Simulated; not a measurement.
# The nitrogen atom (quartet): density functionals in def2-SVPD, part 2 of 2

Gaussian basis; def2-SVPD, all electrons in the functionals, frozen cores in the correlation of double hybrids and RPA.

### Step 11. r2SCAN0 (unrestricted)

The input, in.yaml:

```yaml
crystal:
  periodic: [false, false, false]
  atoms:
    - {symbol: N, position_ang: [0.000000, 0.000000, 0.000000]}
basis:
  gaussian: {orbitals: def2-SVPD}
magnetization: {spin_polarized: true, initial_magnetization: 3}
hamiltonian: {xc: {name: r2SCAN0}}
```

The run is started by

```
$ dft run in.yaml --threads 1 --pin off --events-out ev --progress --plain --max-ram 2393MiB
```

Standard output:

```text
Functional definition: r2SCAN0
  name "r2SCAN0"
  cite "Bursch, Neugebauer, Ehlert & Grimme, J. Chem. Phys. 156, 134105 (2022) doi:10.1063/5.0086040"
  cite "Furness, Kaplan, Ning, Perdew & Sun, J. Phys. Chem. Lett. 11, 8208 (2020) doi:10.1021/acs.jpclett.0c02405"
  cite "Furness, Kaplan, Ning, Perdew & Sun, J. Phys. Chem. Lett. 11, 9248 (2020) doi:10.1021/acs.jpclett.0c03077"
  parent r2scan
  parameter a = 0.25
  parameter k0 = 0.174
  parameter k1 = 0.065
  parameter a1 = 4.9479
  exchange = (1 - a)*r2scan_x(k0 = k0, k1 = k1, a1 = a1) + a*exact_x
  correlation = r2scan_c
164 factors; their error is unknown
mean field evaluation 1: about -1483.4241 eV, gradient 3.5e0 eV
mean field evaluation 2: about -1483.4696 eV, gradient 1.3e0 eV
mean field evaluation 4: about -1483.4787 eV, gradient 2.6e-3 eV
mean field evaluation 8: about -1483.4762 eV, gradient 1.2e-4 eV
mean field -1483.47621163 eV, -54.5167452411 hartree, gradient 2.1e-5 eV, S^2 3.755883; 0 other end points of the search recorded, 0 dependent functions left out
reference -1483.47621437 eV, -54.5167453420 hartree; 5, 2 occupied and 15, 18 virtual orbitals, 164 factors
Total energy: -1483.47621437 eV, -54.5167453420 hartree
```

It took 0.36 s on 1 thread of Intel Xeon 6975P-C, shared host.

From the report: ⟨S²⟩ of the determinant 3.756 (pure quartet: 3.75).

### Step 12. BHLYP (unrestricted)

Edit in.yaml of step 11 so:

```diff
@@ -7,2 +7,2 @@
 magnetization: {spin_polarized: true, initial_magnetization: 3}
-hamiltonian: {xc: {name: r2SCAN0}}
+hamiltonian: {xc: {name: BHLYP}}
```

Launched as before.

Standard output:

```text
Functional definition: BHLYP
  name "BHLYP"
  cite "Becke, J. Chem. Phys. 98, 1372 (1993) doi:10.1063/1.464304"
  cite "Becke, Phys. Rev. A 38, 3098 (1988) doi:10.1103/PhysRevA.38.3098"
  cite "Lee, Yang & Parr, Phys. Rev. B 37, 785 (1988) doi:10.1103/PhysRevB.37.785"
  parameter a = 0.5
  exchange = (1 - a)*b88_x + a*exact_x
  correlation = lyp_c
189 factors; their error is unknown
mean field evaluation 1: about -1483.6716 eV, gradient 3.0e0 eV
mean field evaluation 2: about -1483.7116 eV, gradient 7.2e-1 eV
mean field evaluation 4: about -1483.7146 eV, gradient 8.1e-3 eV
mean field evaluation 8: about -1483.7239 eV, gradient 1.7e-4 eV
mean field -1483.72388258 eV, -54.5258469807 hartree, gradient 7.1e-6 eV, S^2 3.754913; 0 other end points of the search recorded, 0 dependent functions left out
reference -1483.72396299 eV, -54.5258499356 hartree; 5, 2 occupied and 15, 18 virtual orbitals, 189 factors
Total energy: -1483.72396299 eV, -54.5258499356 hartree
```

Run time: 0.12 s. Hardware: 1 thread of Intel Xeon 6975P-C, shared host.

From the report: ⟨S²⟩ of the determinant 3.755 (pure quartet: 3.75).

### Step 13. CAM-B3LYP (unrestricted)

Edit in.yaml of step 12 so:

```diff
@@ -7,2 +7,2 @@
 magnetization: {spin_polarized: true, initial_magnetization: 3}
-hamiltonian: {xc: {name: BHLYP}}
+hamiltonian: {xc: {name: CAM-B3LYP}}
```

The command is unchanged.

Standard output, shortened:

```text
Functional definition: CAM-B3LYP
  name "CAM-B3LYP"
  cite "Yanai, Tew & Handy, Chem. Phys. Lett. 393, 51 (2004) doi:10.1016/j.cplett.2004.06.011"
  cite "Iikura, Tsuneda, Yanai & Hirao, J. Chem. Phys. 115, 3540 (2001) doi:10.1063/1.1383587"
  cite "Becke, Phys. Rev. A 38, 3098 (1988) doi:10.1103/PhysRevA.38.3098"
  cite "Lee, Yang & Parr, Phys. Rev. B 37, 785 (1988) doi:10.1103/PhysRevB.37.785"
  cite "Vosko, Wilk & Nusair, Can. J. Phys. 58, 1200 (1980) doi:10.1139/p80-159"
[...]
  # Exact exchange under (alpha + beta erf(omega r))/r, Becke's under what is left of 1/r.
[...]
164 factors; their error is unknown
39 factors; integrals over basis functions are off by at most 4.2e-5 eV
[...]
mean field -1483.49611969 eV, -54.5174768489 hartree, gradient 7.9e-6 eV, S^2 3.753701; 0 other end points of the search recorded, 0 dependent functions left out
reference -1483.49617553 eV, -54.5174789007 hartree; 5, 2 occupied and 15, 18 virtual orbitals, 164 factors
Total energy: -1483.49617553 eV, -54.5174789007 hartree
```

It took 0.18 s on 1 thread of Intel Xeon 6975P-C, shared host.

From the report: ⟨S²⟩ of the determinant 3.754 (pure quartet: 3.75).

### Step 14. wB97X-V (unrestricted)

Edit in.yaml of step 13 so:

```diff
@@ -7,2 +7,2 @@
 magnetization: {spin_polarized: true, initial_magnetization: 3}
-hamiltonian: {xc: {name: CAM-B3LYP}}
+hamiltonian: {xc: {name: wB97X-V}}
```

Launched as before.

Standard output, shortened:

```text
Functional definition: wB97X-V
  name "wB97X-V"
  cite "Mardirossian & Head-Gordon, Phys. Chem. Chem. Phys. 16, 9904 (2014) doi:10.1039/C3CP54374A"
  cite "Becke, J. Chem. Phys. 107, 8554 (1997) doi:10.1063/1.475007"
  cite "Vydrov & Van Voorhis, J. Chem. Phys. 133, 244103 (2010) doi:10.1063/1.3521275"
[...]
      + integral(e_c_pw_opposite_spin*poly(b97_u_opposite, cos0, cos1)) + vv10(b, c)
164 factors; their error is unknown
39 factors; integrals over basis functions are off by at most 1.4e-5 eV
[...]
mean field -1483.62735214 eV, -54.5222995524 hartree, gradient 1.5e-5 eV, S^2 3.754078; 0 other end points of the search recorded, 0 dependent functions left out
reference -1483.62735160 eV, -54.5222995326 hartree; 5, 2 occupied and 15, 18 virtual orbitals, 164 factors
Total energy: -1483.62735160 eV, -54.5222995326 hartree
```

Wall time 0.27 s (1 thread of Intel Xeon 6975P-C, shared host).

From the report: ⟨S²⟩ of the determinant 3.754 (pure quartet: 3.75).

### Step 15. wB97M-V (unrestricted)

Edit in.yaml of step 14 so:

```diff
@@ -7,2 +7,3 @@
 magnetization: {spin_polarized: true, initial_magnetization: 3}
-hamiltonian: {xc: {name: wB97X-V}}
+hamiltonian: {xc: {name: wB97M-V}}
+output: {orbitals: {seedname: orbitals}}
```

Launched as before.

Standard output, shortened:

```text
Functional definition: wB97M-V
  name "wB97M-V"
  cite "Mardirossian & Head-Gordon, J. Chem. Phys. 144, 214110 (2016) doi:10.1063/1.4952647"
  cite "Becke, J. Chem. Phys. 107, 8554 (1997) doi:10.1063/1.475007"
  cite "Vydrov & Van Voorhis, J. Chem. Phys. 133, 244103 (2010) doi:10.1063/1.3521275"
  # Of w^i u^j: cxij and so on, Table III.
[...]
  gx(w, u) = 1 - cx + cx01*u + cx10*w
  gss(w, u) = css00 + css04*u^4 + css10*w + css20*w^2 + css43*w^4*u^3
  gos(w, u) = cos00 + cos10*w + (cos20 + cos21*u)*w^2 + (cos60 + cos61*u)*w^6
[...]
      + integral(e_c_pw_mod_opposite_spin*gos(b97_w_opposite, b97_u_opposite)) + vv10(b, c)
164 factors; their error is unknown
39 factors; integrals over basis functions are off by at most 1.4e-5 eV
[...]
mean field -1483.73969563 eV, -54.5264280994 hartree, gradient 8.3e-5 eV, S^2 3.753877; 0 other end points of the search recorded, 0 dependent functions left out
reference -1483.73971098 eV, -54.5264286638 hartree; 5, 2 occupied and 15, 18 virtual orbitals, 164 factors
Total energy: -1483.73971098 eV, -54.5264286638 hartree
```

Wall time 0.33 s (1 thread of Intel Xeon 6975P-C, shared host).

From the report: ⟨S²⟩ of the determinant 3.754 (pure quartet: 3.75).

### Step 16. HSE06 (unrestricted)

Edit in.yaml of step 15 so:

```diff
@@ -7,3 +7,2 @@
 magnetization: {spin_polarized: true, initial_magnetization: 3}
-hamiltonian: {xc: {name: wB97M-V}}
-output: {orbitals: {seedname: orbitals}}
+hamiltonian: {xc: {name: HSE06}}
```

Launched as before.

Standard output, shortened:

```text
Functional definition: HSE06
  name "HSE06"
  cite "Heyd, Scuseria & Ernzerhof, J. Chem. Phys. 118, 8207 (2003) doi:10.1063/1.1564060"
  cite "Krukau, Vydrov, Izmaylov & Scuseria, J. Chem. Phys. 125, 224106 (2006) doi:10.1063/1.2404663"
  cite "Heyd & Scuseria, J. Chem. Phys. 120, 7274 (2004) doi:10.1063/1.1668634"
  cite "Ernzerhof & Perdew, J. Chem. Phys. 109, 3313 (1998) doi:10.1063/1.476928"
  cite "Perdew, Burke & Ernzerhof, Phys. Rev. Lett. 77, 3865 (1996) doi:10.1103/PhysRevLett.77.3865"
  parent pbe
[...]
  # The whole range is PBE's own exchange, as in plane waves. The composition of these papers is wPBEh.
[...]
164 factors; their error is unknown
14 factors; integrals over basis functions are off by at most 1.8e-5 eV
[...]
mean field -1482.39814176 eV, -54.4771269041 hartree, gradient 1.6e-6 eV, S^2 3.753495; 0 other end points of the search recorded, 0 dependent functions left out
reference -1482.39815674 eV, -54.4771274547 hartree; 5, 2 occupied and 15, 18 virtual orbitals, 164 factors
Total energy: -1482.39815674 eV, -54.4771274547 hartree
```

Wall time 0.15 s (1 thread of Intel Xeon 6975P-C, shared host).

From the report: ⟨S²⟩ of the determinant 3.753 (pure quartet: 3.75).

### Step 17. B2PLYP (unrestricted)

Edit in.yaml of step 16 so:

```diff
@@ -7,2 +7,3 @@
 magnetization: {spin_polarized: true, initial_magnetization: 3}
-hamiltonian: {xc: {name: HSE06}}
+hamiltonian: {xc: {name: B2PLYP}}
+correlation: {electrons: outside_noble_gas}
```

The command is unchanged.

Standard output, shortened:

```text
Functional definition: B2PLYP
  name "B2PLYP"
  cite "Grimme, J. Chem. Phys. 124, 034108 (2006) doi:10.1063/1.2148954"
  cite "Becke, Phys. Rev. A 38, 3098 (1988) doi:10.1103/PhysRevA.38.3098"
  cite "Lee, Yang & Parr, Phys. Rev. B 37, 785 (1988) doi:10.1103/PhysRevB.37.785"
[...]
112 factors; integrals over basis functions are off by at most 1.2e-4 eV
[...]
mean field -1482.31917180 eV, -54.4742248115 hartree, gradient 2.9e-6 eV, S^2 3.755509; 0 other end points of the search recorded, 0 dependent functions left out
1 core orbitals not correlated: weight in the atoms' cores, before any rotation towards them, 1.000 or more for the frozen orbitals, at most 0.000 for the correlated occupied ones
reference -1482.31924728 eV, -54.4742275853 hartree; 4, 1 occupied and 15, 18 virtual orbitals, 112 factors
second order -2.40719997 eV of doubles, -0.00000000 eV of singles
Total energy: -1482.96919127 eV, -54.4981125864 hartree
```

It took 0.12 s on 1 thread of Intel Xeon 6975P-C, shared host.

From the report: ⟨S²⟩ of the determinant 3.756 (pure quartet: 3.75).

### Step 18. PBE-QIDH (unrestricted)

Edit in.yaml of step 17 so:

```diff
@@ -7,3 +7,3 @@
 magnetization: {spin_polarized: true, initial_magnetization: 3}
-hamiltonian: {xc: {name: B2PLYP}}
+hamiltonian: {xc: {name: PBE-QIDH}}
 correlation: {electrons: outside_noble_gas}
```

Launched as before.

Standard output, shortened:

```text
Functional definition: PBE-QIDH
  name "PBE-QIDH"
  cite "Brémond, Sancho-García, Pérez-Jiménez & Adamo, J. Chem. Phys. 141, 031101 (2014) doi:10.1063/1.4890314"
  cite "Perdew, Burke & Ernzerhof, Phys. Rev. Lett. 77, 3865 (1996) doi:10.1103/PhysRevLett.77.3865"
[...]
112 factors; integrals over basis functions are off by at most 1.2e-4 eV
[...]
mean field -1481.43529475 eV, -54.4417429290 hartree, gradient 4.1e-6 eV, S^2 3.755567; 0 other end points of the search recorded, 0 dependent functions left out
1 core orbitals not correlated: weight in the atoms' cores, before any rotation towards them, 1.000 or more for the frozen orbitals, at most 0.000 for the correlated occupied ones
reference -1481.43529895 eV, -54.4417430836 hartree; 4, 1 occupied and 15, 18 virtual orbitals, 112 factors
second order -2.25718680 eV of doubles, -0.00000000 eV of singles
Total energy: -1482.18769455 eV, -54.4693931119 hartree
```

It took 0.12 s on 1 thread of Intel Xeon 6975P-C, shared host.

From the report: ⟨S²⟩ of the determinant 3.756 (pure quartet: 3.75).

### Step 19. RPA-PBE

The input, in.yaml:

```yaml
crystal:
  periodic: [false, false, false]
  atoms:
    - {symbol: N, position_ang: [0.000000, 0.000000, 0.000000]}
basis:
  gaussian: {orbitals: def2-SVPD}
magnetization: {spin_polarized: true, initial_magnetization: 3}
hamiltonian: {xc: {name: PBE}}
correlation: {method: rpa, electrons: outside_noble_gas}
```

Launched as before.

Standard output:

```text
Functional definition: PBE
  name "PBE"
  cite "Perdew, Burke & Ernzerhof, Phys. Rev. Lett. 77, 3865 (1996) doi:10.1103/PhysRevLett.77.3865"
  parent pbe
  parameter kappa = 0.804
  parameter beta = 0.06672455060314922
  exchange = pbe_x(kappa = kappa, mu = beta*pi^2/3)
  correlation = pbe_c(beta = beta)
112 factors; integrals over basis functions are off by at most 1.2e-4 eV
mean field evaluation 1: about -1481.9401 eV, gradient 6.3e0 eV
mean field evaluation 2: about -1481.9398 eV, gradient 6.3e0 eV
mean field evaluation 4: about -1482.1429 eV, gradient 4.1e-3 eV
mean field evaluation 8: about -1482.1429 eV, gradient 4.4e-5 eV
mean field -1482.14292696 eV, -54.4677479331 hartree, gradient 2.8e-7 eV, S^2 3.752861; 0 other end points of the search recorded, 0 dependent functions left out
1 core orbitals not correlated: weight in the atoms' cores, before any rotation towards them, 1.000 or more for the frozen orbitals, at most 0.000 for the correlated occupied ones
reference -1478.55066011 eV, -54.3357345613 hartree; 4, 1 occupied and 15, 18 virtual orbitals, 112 factors
Total energy: -1482.65260829 eV, -54.4864783766 hartree
```

Wall time 0.12 s (1 thread of Intel Xeon 6975P-C, shared host).

From the report: ⟨S²⟩ of the determinant 3.753 (pure quartet: 3.75).

### Step 20. Side by side

```tsv
functional	energy (eV)	⟨S²⟩	time
SPW92	-1471.1896	3.754	0.09 s
PBE	-1482.1429	3.753	0.12 s
BLYP	-1483.6570	3.753	0.12 s
revPBE	-1483.6620	3.753	0.15 s
r2SCAN	-1483.4627	3.756	0.27 s
B97M-V	-1483.8975	3.758	0.27 s
PBE0	-1482.4734	3.753	0.12 s
B3LYP	-1484.0786	3.754	0.12 s
r2SCANh	-1483.4679	3.756	0.27 s
r2SCAN0	-1483.4762	3.756	0.36 s
BHLYP	-1483.7240	3.755	0.12 s
CAM-B3LYP	-1483.4962	3.754	0.18 s
wB97X-V	-1483.6274	3.754	0.27 s
wB97M-V	-1483.7397	3.754	0.33 s
HSE06	-1482.3982	3.753	0.15 s
B2PLYP	-1482.9692	3.756	0.12 s
PBE-QIDH	-1482.1877	3.756	0.12 s
RPA-PBE	-1482.6526	3.753	0.12 s
```

Orbital levels of the runs that wrote orbitals: PBE HOMO -7.99, LUMO -3.63 eV; PBE0 HOMO -10.05, LUMO -1.84 eV; wB97M-V HOMO -12.31, LUMO 0.64 eV.

### Step 21. What came out

The summary covers parts 1 to 2.

```
                quantity                         value
spread of total energies                       12.9 eV
       quickest, slowest  SPW92 0.09 s, r2SCAN0 0.36 s
```

Total energies of different functionals can't be ranked; only differences within one functional count. These atomic energies are the zero for atomisation energies at the same level.
